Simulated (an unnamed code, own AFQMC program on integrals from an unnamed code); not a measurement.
# BNH₂ (triplet): AFQMC on the coupled-cluster ladder at scale of all distances = 2.413, cc-pVDZ

How near does AFQMC come to the top of the ladder for BNH₂ (triplet)?

Method: cc-pVDZ, frozen cores; program: unnamed code, Gaussian basis, and an in-house AFQMC program on its integrals; all values are calculated.

To be run: PBE (unrestricted); r2SCAN (unrestricted); PBE0 (unrestricted); B3LYP (unrestricted); wB97M-V (unrestricted); B2PLYP (unrestricted); CCSD(T) on UHF; CCSDT(Q) on UHF; Phaseless AFQMC, CISD trial on UHF; Phaseless AFQMC, single-determinant trial on UHF; Phaseless AFQMC, single-determinant trial on ROHF.

12 further runs of the same task are left out: 1 for a known fault of the program, 3 that didn't finish, 8 set aside as unsound or not needed. Runs told in other sessions of the task aren't counted.

### 1 What is computed

The geometry derives from a PBE0/def2-TZVP stationary point (not a proven minimum). All distances are scaled together.

4 atoms, charge 0, spin multiplicity 3.

Atoms are counted from 1 here; the program's logs count them from 0.

No contacts short enough for the rule that draws bonds.

### 2 PBE (unrestricted)

Input file in.yaml:

```yaml
crystal:
  periodic: [false, false, false]
  atoms:
    - {symbol: B, position_ang: [0.000000, 0.000000, 2.072400]}
    - {symbol: N, position_ang: [0.000000, 0.000000, -1.227271]}
    - {symbol: H, position_ang: [0.000000, -2.029212, -2.586811]}
    - {symbol: H, position_ang: [0.000000, 2.029212, -2.586811]}
basis:
  gaussian: {orbitals: cc-pVDZ}
magnetization: {spin_polarized: true, initial_magnetization: 2}
hamiltonian: {xc: {name: PBE}}
output: {orbitals: {seedname: orbitals}}
```

On the command line:

```sh
> dft run in.yaml --threads 1 --pin off --events-out ev --progress --plain --max-ram 1382MiB
```

The log of the run:

```text
Functional definition: PBE
  name "PBE"
  cite "Perdew, Burke & Ernzerhof, Phys. Rev. Lett. 77, 3865 (1996) doi:10.1103/PhysRevLett.77.3865"
  parent pbe
  parameter kappa = 0.804
  parameter beta = 0.06672455060314922
  exchange = pbe_x(kappa = kappa, mu = beta*pi^2/3)
  correlation = pbe_c(beta = beta)
468 factors; their error is unknown
mean field evaluation 1: about -2169.5571 eV, gradient 3.5e1 eV
mean field evaluation 2: about -1884.2213 eV, gradient 1.1e2 eV
mean field evaluation 4: about -2145.9042 eV, gradient 5.9e1 eV
mean field evaluation 8: about -2179.4186 eV, gradient 1.5e0 eV
mean field evaluation 16: about -2179.8089 eV, gradient 2.1e-5 eV
mean field evaluation 32: about -2180.6503 eV, gradient 5.9e-3 eV
mean field evaluation 64: about -2180.5424 eV, gradient 8.7e-4 eV
mean field evaluation 96: about -2174.8843 eV, gradient 1.0e1 eV
mean field evaluation 128: about -2180.1855 eV, gradient 3.6e0 eV
mean field -2180.65050634 eV, -80.1374280101 hartree, gradient 1.4e-6 eV, S^2 3.720584; 11 other end points of the search recorded, 0 dependent functions left out
reference -2180.65055179 eV, -80.1374296801 hartree; 8, 6 occupied and 30, 32 virtual orbitals, 468 factors
Total energy: -2180.65055179 eV, -80.1374296801 hartree
```

Wall time 12 s (1 thread of Intel Xeon Platinum 8259CL at 2.50GHz (Skylake/Cascade Lake), shared host).

From the report: ⟨S²⟩ of the determinant 3.721 (pure triplet: 2.00). The determinant of PBE (⟨S²⟩ 3.72) is far from a pure spin state, so its energy mixes those of several spin states; that is harmless only where they are near-degenerate.

### 3 r2SCAN (unrestricted)

in.yaml: that of step 2 with these lines changed.

```diff
@@ -10,3 +10,2 @@
 magnetization: {spin_polarized: true, initial_magnetization: 2}
-hamiltonian: {xc: {name: PBE}}
-output: {orbitals: {seedname: orbitals}}
+hamiltonian: {xc: {name: r2SCAN}}
```

Same command.

The log of the run (excerpt; [...] marks lines left out):

```text
Functional definition: r2SCAN
  name "r2SCAN"
  cite "Furness, Kaplan, Ning, Perdew & Sun, J. Phys. Chem. Lett. 11, 8208 (2020) doi:10.1021/acs.jpclett.0c02405"
  cite "Furness, Kaplan, Ning, Perdew & Sun, J. Phys. Chem. Lett. 11, 9248 (2020) doi:10.1021/acs.jpclett.0c03077"
  parent r2scan
[...]
468 factors; their error is unknown
[...]
mean field -2182.76350012 eV, -80.2150790990 hartree, gradient 2.0e-6 eV, S^2 3.770476; 12 other end points of the search recorded, 0 dependent functions left out
reference -2182.76351476 eV, -80.2150796371 hartree; 8, 6 occupied and 30, 32 virtual orbitals, 468 factors
Total energy: -2182.76351476 eV, -80.2150796371 hartree
```

Wall time 21 s (1 thread of Intel Xeon Platinum 8259CL at 2.50GHz (Skylake/Cascade Lake), shared host).

From the report: ⟨S²⟩ of the determinant 3.770 (pure triplet: 2.00). The determinant of r2SCAN (⟨S²⟩ 3.77) is far from a pure spin state, so its energy mixes those of several spin states; that is harmless only where they are near-degenerate.

### 4 PBE0 (unrestricted)

in.yaml: that of step 3 with these lines changed.

```diff
@@ -10,2 +10,3 @@
 magnetization: {spin_polarized: true, initial_magnetization: 2}
-hamiltonian: {xc: {name: r2SCAN}}
+hamiltonian: {xc: {name: PBE0}}
+output: {orbitals: {seedname: orbitals}}
```

Launched as before.

The log of the run (excerpt; [...] marks lines left out):

```text
Functional definition: PBE0
  name "PBE0"
  cite "Adamo & Barone, J. Chem. Phys. 110, 6158 (1999) doi:10.1063/1.478522"
  cite "Perdew, Burke & Ernzerhof, Phys. Rev. Lett. 77, 3865 (1996) doi:10.1103/PhysRevLett.77.3865"
  parent pbe
[...]
359 factors; integrals over basis functions are off by at most 6.2e-4 eV
[...]
mean field -2181.19770794 eV, -80.1575372978 hartree, gradient 7.3e-6 eV, S^2 3.832606; 6 other end points of the search recorded, 0 dependent functions left out
reference -2181.19774324 eV, -80.1575385951 hartree; 8, 6 occupied and 30, 32 virtual orbitals, 359 factors
Total energy: -2181.19774324 eV, -80.1575385951 hartree
```

It took 11 s on 1 thread of Intel Xeon Platinum 8259CL at 2.50GHz (Skylake/Cascade Lake), shared host.

From the report: ⟨S²⟩ of the determinant 3.833 (pure triplet: 2.00). The determinant of PBE0 (⟨S²⟩ 3.83) is far from a pure spin state, so its energy mixes those of several spin states; that is harmless only where they are near-degenerate.

### 5 B3LYP (unrestricted)

in.yaml: that of step 4 with these lines changed.

```diff
@@ -10,3 +10,2 @@
 magnetization: {spin_polarized: true, initial_magnetization: 2}
-hamiltonian: {xc: {name: PBE0}}
-output: {orbitals: {seedname: orbitals}}
+hamiltonian: {xc: {name: B3LYP}}
```

Launched as before.

The log of the run (excerpt; [...] marks lines left out):

```text
Functional definition: B3LYP
  name "B3LYP"
  cite "Stephens, Devlin, Chabalowski & Frisch, J. Phys. Chem. 98, 11623 (1994) doi:10.1021/j100096a001"
  cite "Becke, Phys. Rev. A 38, 3098 (1988) doi:10.1103/PhysRevA.38.3098"
  cite "Lee, Yang & Parr, Phys. Rev. B 37, 785 (1988) doi:10.1103/PhysRevB.37.785"
  cite "Vosko, Wilk & Nusair, Can. J. Phys. 58, 1200 (1980) doi:10.1139/p80-159"
[...]
359 factors; integrals over basis functions are off by at most 6.2e-4 eV
[...]
mean field -2184.16572560 eV, -80.2666099352 hartree, gradient 3.7e-6 eV, S^2 3.771825; 15 other end points of the search recorded, 0 dependent functions left out
reference -2184.16600873 eV, -80.2666203398 hartree; 8, 6 occupied and 30, 32 virtual orbitals, 359 factors
Total energy: -2184.16600873 eV, -80.2666203398 hartree
```

Wall time 26 s (1 thread of Intel Xeon Platinum 8259CL at 2.50GHz (Skylake/Cascade Lake), shared host).

From the report: ⟨S²⟩ of the determinant 3.772 (pure triplet: 2.00). The determinant of B3LYP (⟨S²⟩ 3.77) is far from a pure spin state, so its energy mixes those of several spin states; that is harmless only where they are near-degenerate.

### 6 wB97M-V (unrestricted)

in.yaml: that of step 5 with these lines changed.

```diff
@@ -10,2 +10,3 @@
 magnetization: {spin_polarized: true, initial_magnetization: 2}
-hamiltonian: {xc: {name: B3LYP}}
+hamiltonian: {xc: {name: wB97M-V}}
+output: {orbitals: {seedname: orbitals}}
```

Launched as before.

The log of the run (excerpt; [...] marks lines left out):

```text
Functional definition: wB97M-V
  name "wB97M-V"
  cite "Mardirossian & Head-Gordon, J. Chem. Phys. 144, 214110 (2016) doi:10.1063/1.4952647"
  cite "Becke, J. Chem. Phys. 107, 8554 (1997) doi:10.1063/1.475007"
  cite "Vydrov & Van Voorhis, J. Chem. Phys. 133, 244103 (2010) doi:10.1063/1.3521275"
  # Of w^i u^j: cxij and so on, Table III.
[...]
  gx(w, u) = 1 - cx + cx01*u + cx10*w
  gss(w, u) = css00 + css04*u^4 + css10*w + css20*w^2 + css43*w^4*u^3
  gos(w, u) = cos00 + cos10*w + (cos20 + cos21*u)*w^2 + (cos60 + cos61*u)*w^6
[...]
      + integral(e_c_pw_mod_opposite_spin*gos(b97_w_opposite, b97_u_opposite)) + vv10(b, c)
359 factors; integrals over basis functions are off by at most 6.2e-4 eV
116 factors; integrals over basis functions are off by at most 4.5e-5 eV
[...]
mean field -2182.79720551 eV, -80.2163177493 hartree, gradient 6.9e-6 eV, S^2 3.821263; 14 other end points of the search recorded, 0 dependent functions left out
reference -2182.79724617 eV, -80.2163192435 hartree; 8, 6 occupied and 30, 32 virtual orbitals, 359 factors
Total energy: -2182.79724617 eV, -80.2163192435 hartree
```

Run time: 79 s. Hardware: 1 thread of Intel Xeon Platinum 8259CL at 2.50GHz (Skylake/Cascade Lake), shared host.

From the report: ⟨S²⟩ of the determinant 3.821 (pure triplet: 2.00). The determinant of wB97M-V (⟨S²⟩ 3.82) is far from a pure spin state, so its energy mixes those of several spin states; that is harmless only where they are near-degenerate.

### 7 B2PLYP (unrestricted)

in.yaml: that of step 6 with these lines changed.

```diff
@@ -10,3 +10,3 @@
 magnetization: {spin_polarized: true, initial_magnetization: 2}
-hamiltonian: {xc: {name: wB97M-V}}
-output: {orbitals: {seedname: orbitals}}
+hamiltonian: {xc: {name: B2PLYP}}
+correlation: {electrons: outside_noble_gas}
```

Launched as before.

The log of the run (excerpt; [...] marks lines left out):

```text
Functional definition: B2PLYP
  name "B2PLYP"
  cite "Grimme, J. Chem. Phys. 124, 034108 (2006) doi:10.1063/1.2148954"
  cite "Becke, Phys. Rev. A 38, 3098 (1988) doi:10.1103/PhysRevA.38.3098"
  cite "Lee, Yang & Parr, Phys. Rev. B 37, 785 (1988) doi:10.1103/PhysRevB.37.785"
[...]
359 factors; integrals over basis functions are off by at most 6.2e-4 eV
[...]
mean field -2180.90657803 eV, -80.1468384709 hartree, gradient 1.9e-10 eV, S^2 3.883274; 15 other end points of the search recorded, 0 dependent functions left out
2 core orbitals not correlated: weight in the atoms' cores, before any rotation towards them, 1.000 or more for the frozen orbitals, at most 0.000 for the correlated occupied ones
reference -2180.90676020 eV, -80.1468451655 hartree; 6, 4 occupied and 30, 32 virtual orbitals, 359 factors
second order -3.75429872 eV of doubles, -0.00000000 eV of singles
Total energy: -2181.92042085 eV, -80.1840965075 hartree
```

It took 35 s on 1 thread of Intel Xeon Platinum 8259CL at 2.50GHz (Skylake/Cascade Lake), shared host.

From the report: ⟨S²⟩ of the determinant 3.883 (pure triplet: 2.00). The determinant of B2PLYP (⟨S²⟩ 3.88) is far from a pure spin state, so its energy mixes those of several spin states; that is harmless only where they are near-degenerate.

### 8 CCSD(T) on UHF

in.yaml: that of step 7 with these lines changed.

```diff
@@ -10,3 +10,2 @@
 magnetization: {spin_polarized: true, initial_magnetization: 2}
-hamiltonian: {xc: {name: B2PLYP}}
-correlation: {electrons: outside_noble_gas}
+correlation: {method: ccsd_t, electrons: outside_noble_gas, hamiltonian_folder: ham}
```

The command is unchanged.

The log of the run (excerpt; [...] marks lines left out):

```text
Functional definition: HF
  name "HF"
  cite "Fock, Z. Phys. 61, 126 (1930) doi:10.1007/BF01340294"
  parent pbe
[...]
359 factors; integrals over basis functions are off by at most 6.2e-4 eV
[...]
mean field -2174.71570129 eV, -79.9193279470 hartree, gradient 1.7e-6 eV, S^2 3.947372; 39 other end points of the search recorded, 0 dependent functions left out
determinant -2174.71570129 eV, -79.9193279470 hartree, with singles and doubles -2178.77022367 eV, -80.0683288962 hartree
determinant -2174.71561512 eV, -79.9193247804 hartree, with singles and doubles -2178.77009447 eV, -80.0683241485 hartree
determinant -2174.62180556 eV, -79.9158773427 hartree, with singles and doubles -2178.67837355 eV, -80.0649534669 hartree
determinant -2174.57352879 eV, -79.9141032042 hartree, with singles and doubles -2178.59980114 eV, -80.0620659838 hartree
[...]
determinant -2174.62180556 eV, -79.9158773427 hartree, with singles and doubles -2178.69156948 eV, -80.0654384084 hartree
determinant -2174.57352879 eV, -79.9141032042 hartree, with singles and doubles -2178.60690118 eV, -80.0623269055 hartree
determinant -2174.57343629 eV, -79.9140998049 hartree, with no singles and doubles
determinant -2174.56409538 eV, -79.9137565329 hartree, with singles and doubles -2178.61812724 eV, -80.0627394556 hartree
2 core orbitals not correlated: weight in the atoms' cores, before any rotation towards them, 1.000 or more for the frozen orbitals, at most 0.000 for the correlated occupied ones
reference -2174.71570129 eV, -79.9193279470 hartree; 6, 4 occupied and 30, 32 virtual orbitals, 359 factors
second order -2.99073743 eV of doubles, -0.00000000 eV of singles
cycle   1  -4.06711543 eV  change   -6.7e-7 eV  update   6.4e-6
[...]
cycle   3  -4.06710857 eV  change    4.3e-6 eV  update   3.9e-6
perturbative correction -0.05530955 eV, -0.0020325884 hartree
Total energy: -2178.83811941 eV, -80.0708240187 hartree
```

It took 47 s on 1 thread of Intel Xeon Platinum 8259CL at 2.50GHz (Skylake/Cascade Lake), shared host.

From the report: ⟨S²⟩ of the determinant 3.947 (pure triplet: 2.00); correlation -4.1224 eV; T1 0.014; largest double amplitude 0.12. The determinant of CCSD(T) (⟨S²⟩ 3.95) is far from a pure spin state, so its energy mixes those of several spin states; high orders of coupled cluster remove much of that, low ones don't.

This run also writes the integrals to the folder ham.

[end of part 1 of 2]
